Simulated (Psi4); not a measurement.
**C4H6 (Bicyclo[1.1.0]butane): B3LYP/6-31G(d) (Cartesian functions)**

What is the energy change on altering one bond length of C4H6 (Bicyclo[1.1.0]butane) at B3LYP/6-31G* (Cartesian functions)? 

The results are computed with Psi4 1.11.

4 further runs of the same task are left out: 1 that didn't finish, 3 set aside as unsound or not needed.

**Experimental background.**

NIST CCCBDB quotes, for the gas: dipole moment 0.68 D.

The results are compared with them further down.

### 1 The molecule

C4H6: 10 atoms, total charge 0, spin state singlet. SMILES: `C1C2CC12`. The coordinates come from a PBE0-D4/def2-TZVP relaxation.

Bond lengths: C1–C2 1.489 Å, C2–C3 1.489 Å, C1–C4 1.489 Å, C2–C4 1.478 Å, C3–C4 1.489 Å, C1–H5 1.086 Å, C1–H6 1.091 Å, C2–H7 1.078 Å, C3–H8 1.091 Å, C3–H9 1.086 Å, C4–H10 1.078 Å. Some angles: C1–C2–C3 98.3°, C1–C2–C4 60.3°, C3–C2–C4 60.3°, C2–C1–C4 59.5°, C2–C3–C4 59.5°, C1–C4–C2 60.3°, C1–C4–C3 98.3°, C2–C4–C3 60.3°, C1–C2–H7 130.1°, C3–C2–H7 130.1°.

### 2 Energy and forces at B3LYP/6-31G(d) (Cartesian functions)

The input, calc.inp:

```
memory 1600 MB

molecule {
  C     -0.500360     0.926240    -0.506260
  C     -0.480080    -0.553570    -0.339790
  C      0.234320    -0.614330     0.965540
  C      0.762290     0.222750    -0.147350
  H     -0.581140     1.306650    -1.520300
  H     -0.999060     1.537560     0.247130
  H     -0.700790    -1.335320    -1.047900
  H     -0.206710    -0.123920     1.834450
  H      0.771970    -1.530770     1.190450
  H      1.699560     0.164700    -0.675970
  symmetry c1
  no_reorient
  no_com
}

set basis 6-31G*
set puream false
set e_convergence 1e-09
set d_convergence 1e-08
set scf_type pk
set dft_radial_points 99
set dft_spherical_points 590

e_tot, wfn = gradient('b3lyp', return_wfn=True)
oeprop(wfn, 'LOWDIN_CHARGES', 'QUADRUPOLE', 'MAYER_INDICES', title='B3LYP')
print_variables()
```

Command:

```sh
psi4 -i calc.inp -o calc.out -n 1
```

calc.out:

```text
[...]
  Running in c1 symmetry.
[...]
  Nuclear repulsion =  116.967317409874767
[...]
  Multiplicity = 1
[...]
  Nalpha       = 15
  Nbeta        = 15
[...]
    Number of basis functions: 72
[...]
   @RKS iter   1:  -155.65280553597333    1.83939e-01   1.01941e-02 ADIIS/DIIS
[...]
   @RKS iter  11:  -155.94762853652867   -8.52651e-14   2.35409e-09 DIIS
[...]
    Orbital Energies [Eh]
    ---------------------
    Doubly Occupied:
       1A    -10.193078     2A    -10.192630     3A    -10.192399
       4A    -10.192268     5A     -0.921502     6A     -0.682822
       7A     -0.572054     8A     -0.569105     9A     -0.514753
      10A     -0.428414    11A     -0.420905    12A     -0.363956
      13A     -0.319711    14A     -0.305882    15A     -0.240000
[...]
  @RKS Final Energy:  -155.94762853652867
   => Energetics <=
    Nuclear Repulsion Energy =            116.9673174098747666
    One-Electron Energy =                -439.6728555883235003
    Two-Electron Energy =                 186.1464809564244831
    DFT Exchange-Correlation Energy =     -19.3885713145044463
    Empirical Dispersion Energy =           0.0000000000000000
    VV10 Nonlocal Energy =                  0.0000000000000000
    Total Energy =                       -155.9476285365286685
[...]
  -Total Gradient:
     Atom            X                  Y                   Z
    ------   -----------------  -----------------  -----------------
       1        0.002755668709    -0.004977627302     0.002323541010
       2        0.006935496376     0.006010583699     0.002834603374
       3       -0.001036925930     0.002979174949    -0.005281381796
       4       -0.008806565021    -0.003834359754     0.000385619730
       5        0.000651109256    -0.001560901955     0.002025414100
       6        0.001587961624    -0.002341984174    -0.000793101236
       7        0.000750559300     0.001904086261     0.001617742996
       8        0.000544794203    -0.000153207307    -0.002882709745
       9       -0.001046372093     0.001995831359    -0.001373117365
      10       -0.002335591867    -0.000021752487     0.001143157880
[...]
 Multipole Moments:
 ------------------------------------------------------------------------------------
     Multipole            Electronic (a.u.)      Nuclear  (a.u.)        Total (a.u.)
 ------------------------------------------------------------------------------------
 L = 1.  Multiply by 2.5417464519 to convert [e a0] to [Debye]
 Dipole X            :         -0.0223355            0.1527844            0.1304488
 Dipole Y            :          0.0257105           -0.1786925           -0.1529820
 Dipole Z            :          0.0379926           -0.2632388           -0.2252463
 Magnitude           :                                                    0.3019209
 L = 2.  Multiply by 1.3450342976 to convert [e a0^2] to [Debye ang]
 Quadrupole XX       :        -62.0068353           43.0495263          -18.9573089
 Quadrupole XY       :         10.8834772          -11.6664169           -0.7829397
[...]
```

Wall time 35 s (1 thread of Intel Xeon Platinum 8259CL at 2.50GHz (Skylake/Cascade Lake), shared host); peak memory 0.84 GiB.

### 3 The distorted shape at the same level

The input, calc.dat:

```
memory 1600 mb

molecule molecule1 {
  0 1
  C
  C 1 1.489282
  C 2 1.489277 1 98.33979
  C 2 1.477562 3 60.26038 1 48.61164
  H 1 1.9549 2 116.96331 4 106.90453
  H 1 1.090876 2 119.06865 4 -108.51662
  H 2 1.07762 4 129.71318 3 -119.37528
  H 3 1.090878 2 119.06915 7 -132.74394
  H 3 1.086054 8 114.49021 2 -145.41238
  H 4 1.077629 2 129.72603 7 -0.00017
  units angstrom
  symmetry c1
}

set globals {
  puream false
  e_convergence 1e-09
  d_convergence 1e-08
  scf_type pk
  dft_radial_points 99
  dft_spherical_points 590
}

result, w = gradient("b3lyp/6-31G*", return_wfn=True)
```

Command:

```sh
psi4 -i calc.dat -o calc.out -n 1
```

calc.out, shortened:

```text
[...]
  Running in c1 symmetry.
[...]
  Nuclear repulsion =  114.547083225924709
[...]
  Multiplicity = 1
[...]
  Nalpha       = 15
  Nbeta        = 15
[...]
    Number of basis functions: 72
[...]
   @RKS iter   1:  -155.40437442122351    2.12382e-01   1.13113e-02 DIIS/ADIIS
[...]
   @RKS iter  12:  -155.82097190554987   -3.24007e-12   3.21664e-09 DIIS
[...]
  @RKS Final Energy:  -155.82097190554987
   => Energetics <=
    Nuclear Repulsion Energy =            114.5470832259247089
    One-Electron Energy =                -434.4938984422079784
    Two-Electron Energy =                 183.3741329595254399
    DFT Exchange-Correlation Energy =     -19.2482896487920563
    Empirical Dispersion Energy =           0.0000000000000000
    VV10 Nonlocal Energy =                  0.0000000000000000
    Total Energy =                       -155.8209719055498681
[...]
 Multipole Moments:
 ------------------------------------------------------------------------------------
     Multipole            Electronic (a.u.)      Nuclear  (a.u.)        Total (a.u.)
 ------------------------------------------------------------------------------------
 L = 1.  Multiply by 2.5417464519 to convert [e a0] to [Debye]
 Dipole X            :          0.0932106           -0.2081778           -0.1149672
 Dipole Y            :         -0.8008474            0.5484946           -0.2523528
 Dipole Z            :          0.8040862           -0.3610761            0.4430101
 Magnitude           :                                                    0.5226446
[...]
  -Total Gradient:
     Atom            X                  Y                   Z
    ------   -----------------  -----------------  -----------------
       1        0.020384043267    -0.032357332585     0.010665144760
       2       -0.005858901497    -0.020164223533    -0.002747912246
       3       -0.004974471737     0.003027094234     0.003019759973
       4        0.015966784582    -0.000908725815     0.013882035643
       5       -0.027830142702     0.060810294864    -0.033804933208
       6        0.001180928254    -0.012350453201     0.012738958957
       7       -0.001184071000    -0.001790111192    -0.001693558412
       8       -0.001514079274     0.002369912231    -0.000758475920
       9        0.001583271754     0.000135812559    -0.002217142852
      10        0.002246292899     0.001228371143     0.000915836025
[...]
```

Wall time 33 s (1 thread of Intel Xeon Platinum 8259CL at 2.50GHz (Skylake/Cascade Lake), shared host); peak memory 0.83 GiB.

### 4 What came out

At B3LYP/6-31G* (Cartesian functions):

```
                                                         quantity          value
                                        first shape: total energy  -155.94763 Eh
                                       first shape: dipole moment         0.77 D
                                         first shape: HOMO energy       -6.53 eV
                                         first shape: LUMO energy        2.86 eV
                                       first shape: HOMO–LUMO gap        9.39 eV
                            first shape: largest force on an atom     0.494 eV/Å
                                    distorted shape: total energy  -155.82097 Eh
                                   distorted shape: dipole moment         1.33 D
                                     distorted shape: HOMO energy       -6.77 eV
                                     distorted shape: LUMO energy       -1.62 eV
                                   distorted shape: HOMO–LUMO gap        5.15 eV
                        distorted shape: largest force on an atom     3.853 eV/Å
energy change with the C1–H5 bond stretched from 1.086 to 1.955 Å       3.447 eV
```

**Reading.** With the C1–H5 bond stretched from 1.086 to 1.955 Å the energy rises by 3.45 eV (79 kcal/mol). The first shape isn't relaxed at this level, so the change isn't measured from a minimum. A restricted reference can't describe the breaking bond well at this length. The largest force (first shape) is 0.49 eV/Å: the shape isn't a stationary point for this species at this level. Experiment gives 0.68 D for the dipole moment (NIST CCCBDB), so the computed value is 0.09 D (13 %) too high.
